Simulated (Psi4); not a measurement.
# COF2 (carbonyl fluoride): B3LYP/6-31G(d) (Cartesian functions)

Aim: the vertical singlet–triplet gap of COF2 (carbonyl fluoride) at B3LYP/6-31G* (Cartesian functions), from 2 runs. 

Program for the calculation: Psi4 1.11.

2 further runs of the same task are left out: 2 that didn't finish.

**Measured values to compare with.**

NIST CCCBDB quotes, for the gas: dipole moment 0.95 D.

How close the calculation comes is told below.

## (1) The molecule

The species is COF2 (4 atoms), meant as a singlet with charge 0. As SMILES, `O=C(F)F`. The shape is that of a PBE0-D4/def2-TZVP optimisation.

Bond lengths: O1–C2 1.169 Å, C2–F3 1.309 Å, C2–F4 1.309 Å. Angles: O1–C2–F3 126.1°, O1–C2–F4 126.1°, F3–C2–F4 107.8°.

## (2) The energy at B3LYP/6-31G(d) (Cartesian functions)

calc.py reads:

```python
import psi4

psi4.set_memory('2200 MB')
psi4.set_num_threads(1)
psi4.set_output_file('run.log', False)

m = psi4.geometry("""
0 1
O     -1.242660    -0.157400     0.153910
C     -0.091830    -0.011630     0.011370
F      0.845490    -0.826670     0.424670
F      0.488990     0.995700    -0.589960
symmetry c1
""")

options = {'basis': '6-31G*', 'puream': False, 'e_convergence': 1e-09, 'd_convergence': 1e-08, 'scf_type': 'pk', 'dft_radial_points': 99, 'dft_spherical_points': 590}
psi4.set_options(options)

e_tot, wfn = psi4.energy('b3lyp', return_wfn=True)
psi4.oeprop(wfn, 'MAYER_INDICES', 'LOWDIN_CHARGES', 'DIPOLE', title='B3LYP')
print(f'b3lyp energy: {e_tot:.10f} Eh')
```

Launch:

```sh
$ python calc.py
```

run.log:

```text
[...]
  Running in c1 symmetry.
[...]
  Nuclear repulsion =  120.136422940772235
[...]
  Multiplicity = 1
[...]
  Nalpha       = 16
  Nbeta        = 16
[...]
    Number of basis functions: 60
[...]
   @RKS iter   1:  -312.84802953480840   -6.11236e-02   1.12325e-02 DIIS/ADIIS
[...]
   @RKS iter  11:  -313.00731204278725    1.13687e-13   7.81491e-09 DIIS
[...]
    Orbital Energies [Eh]
    ---------------------
    Doubly Occupied:
       1A    -24.772846     2A    -24.772841     3A    -19.196531
       4A    -10.447383     5A     -1.338104     6A     -1.264797
       7A     -1.113986     8A     -0.690235     9A     -0.621711
      10A     -0.575414    11A     -0.542775    12A     -0.475004
      13A     -0.469858    14A     -0.454822    15A     -0.396870
      16A     -0.352479
[...]
  @RKS Final Energy:  -313.00731204278725
   => Energetics <=
    Nuclear Repulsion Energy =            120.1364229407722348
    One-Electron Energy =                -671.0557774709584464
    Two-Electron Energy =                 266.1525897722202103
    DFT Exchange-Correlation Energy =     -28.2405472848212717
    Empirical Dispersion Energy =           0.0000000000000000
    VV10 Nonlocal Energy =                  0.0000000000000000
    Total Energy =                       -313.0073120427872482
[...]
 Multipole Moments:
 ------------------------------------------------------------------------------------
     Multipole            Electronic (a.u.)      Nuclear  (a.u.)        Total (a.u.)
 ------------------------------------------------------------------------------------
 L = 1.  Multiply by 2.5417464519 to convert [e a0] to [Debye]
 Dipole X            :          1.5989297           -1.1401014            0.4588283
 Dipole Y            :          0.2025339           -0.1444089            0.0581249
 Dipole Z            :         -0.1980436            0.1412094           -0.0568342
 Magnitude           :                                                    0.4659743
[...]
```

On the terminal:

```text
b3lyp energy: -313.0073120428 Eh
```

Run time: 7.8 s. Hardware: 1 thread of Intel Xeon Platinum 8259CL at 2.50GHz (Skylake/Cascade Lake), shared host; peak memory 0.59 GiB.

## (3) The triplet: energy and gradient at UB3LYP/6-31G(d) (Cartesian functions)

cf2o_ase.py reads:

```python
import numpy as np
from ase.calculators.psi4 import Psi4
from ase import Atoms

mol = Atoms(['O', 'C', 'F', 'F'], positions=[
    [-1.242660, -0.157400, 0.153910],
    [-0.091830, -0.011630, 0.011370],
    [0.845490, -0.826670, 0.424670],
    [0.488990, 0.995700, -0.589960],
])
calc = Psi4(atoms=mol, method='b3lyp', basis='6-31G*', memory='2200MB', num_threads=1, charge=0, multiplicity=3, label='psi4-calc', reference='uks')
calc.psi4.set_options({'puream': False, 'e_convergence': 1e-09, 'd_convergence': 1e-08, 'scf_type': 'pk', 'dft_radial_points': 99, 'dft_spherical_points': 590, 'maxiter': 100})
mol.calc = calc

forces = mol.get_forces()
print(f'energy: {mol.get_potential_energy():.6f} eV')
print('forces / eV A^-1')
print(np.round(forces, 5))
```

Launch:

```sh
$ python cf2o_ase.py
```

psi4-calc.dat:

```text
[...]
  Running in c1 symmetry.
[...]
  Nuclear repulsion =  120.136422940772235
[...]
  Multiplicity = 3
[...]
  Nalpha       = 17
  Nbeta        = 15
[...]
    Number of basis functions: 60
[...]
   @UKS iter   1:  -312.62426013191009    1.62646e-01   8.59246e-03 DIIS/ADIIS
[...]
   @UKS iter  13:  -312.75989187732080   -2.16005e-12   5.38878e-09 DIIS
[...]
   @S^2 Observed:                2.004919949E+00
[...]
    Orbital Energies [Eh]
    ---------------------
    Alpha Occupied:
       1A    -24.749787     2A    -24.749785     3A    -19.285950
       4A    -10.347768     5A     -1.315457     6A     -1.241232
       7A     -1.185043     8A     -0.671745     9A     -0.619871
      10A     -0.580596    11A     -0.575151    12A     -0.479895
      13A     -0.473433    14A     -0.457719    15A     -0.447725
      16A     -0.424817    17A     -0.104155
    Alpha Virtual:
      18A      0.107374    19A      0.254101    20A      0.352181
      21A      0.476253    22A      0.483828    23A      0.506446
      24A      0.635549    25A      0.778867    26A      0.891132
[...]
  @UKS Final Energy:  -312.75989187732080
   => Energetics <=
    Nuclear Repulsion Energy =            120.1364229407722348
    One-Electron Energy =                -671.0448232028625171
    Two-Electron Energy =                 266.4292899969277073
    DFT Exchange-Correlation Energy =     -28.2807816121582576
    Empirical Dispersion Energy =           0.0000000000000000
    VV10 Nonlocal Energy =                  0.0000000000000000
    Total Energy =                       -312.7598918773207970
[...]
 Multipole Moments:
 ------------------------------------------------------------------------------------
     Multipole            Electronic (a.u.)      Nuclear  (a.u.)        Total (a.u.)
 ------------------------------------------------------------------------------------
 L = 1.  Multiply by 2.5417464519 to convert [e a0] to [Debye]
 Dipole X            :          1.0094185           -1.1401014           -0.1306829
 Dipole Y            :          0.1278617           -0.1444089           -0.0165472
 Dipole Z            :         -0.1250257            0.1412094            0.0161837
 Magnitude           :                                                    0.1327167
[...]
  -Total Gradient:
     Atom            X                  Y                   Z
    ------   -----------------  -----------------  -----------------
       1        0.281070093254     0.035601763317    -0.034813089210
       2       -0.272142766558    -0.034467819166     0.033705871897
       3       -0.013383686318     0.045040866790    -0.024839296900
       4        0.004457617084    -0.046174662999     0.025946365169
[...]
```

Standard output:

```text
energy: -8510.630151 eV
forces / eV A^-1
[[-14.45321  -1.83072   1.79016]
 [ 13.99414   1.77241  -1.73323]
 [  0.68822  -2.31609   1.27729]
 [ -0.22922   2.3744   -1.33422]]
```

Wall time 17 s (1 thread of Intel Xeon Platinum 8259CL at 2.50GHz (Skylake/Cascade Lake), shared host); peak memory 0.61 GiB.

## (4) Outcome

At B3LYP/6-31G* (Cartesian functions):

```
                                        quantity          value
                           singlet: total energy  -313.00731 Eh
                          singlet: dipole moment         1.18 D
                            singlet: HOMO energy       -9.59 eV
                            singlet: LUMO energy       -0.27 eV
                          singlet: HOMO–LUMO gap        9.32 eV
                           triplet: total energy  -312.75989 Eh
                          triplet: dipole moment         0.34 D
     triplet: HOMO energy (highest over α and β)       -2.83 eV
                                   triplet: ⟨S²⟩          2.005
               triplet: largest force on an atom    14.678 eV/Å
vertical energy of the triplet above the singlet       6.733 eV
```

**Reading.** At this shape the triplet lies 6.73 eV (155 kcal/mol) above the singlet. At B3LYP/6-31G*: Experiment gives 0.95 D for the dipole moment (NIST CCCBDB), so the computed value is 0.23 D (25 %) too high.
